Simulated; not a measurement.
Here is the system:

InAs:
```
CELL_PARAMETERS angstrom
      0.00000     3.01282     3.01282
      3.01282     0.00000     3.01282
      3.01282     3.01282     0.00000
ATOMIC_POSITIONS crystal
  In 0.25000 0.25000 0.25000
  As 0.00000 0.00000 0.00000
```

This is the LDA-relaxed structure.

Task: All from DFT-LDA with PAW potentials, unless another level is named. Estimate the electronic character.

Result: no gap, with almost no states at the Fermi level (zero-gap or semimetallic).

Task: And the formation energy from the elements (no fitted shifts)?

Result: -0.21 eV/atom.

Space group F-43m (zinc blende). Symmetry was held in the LDA relaxation; of distortions, only those at the zone centre were tested. The measured gap is 0.44 eV (E0, Γ; static lattice; as given in arXiv:2302.06325), which this level misses. The references are the lowest solids computed at this level, not always the standard phases. Scalar-relativistic: spin–orbit coupling is off unless named, which matters more the heavier the elements.

Potentials: the earlier of the program's two PAW sets. The files were generated under PBE; for other functionals the program regenerates the frozen cores, and for LDA and PBEsol the local potential too.
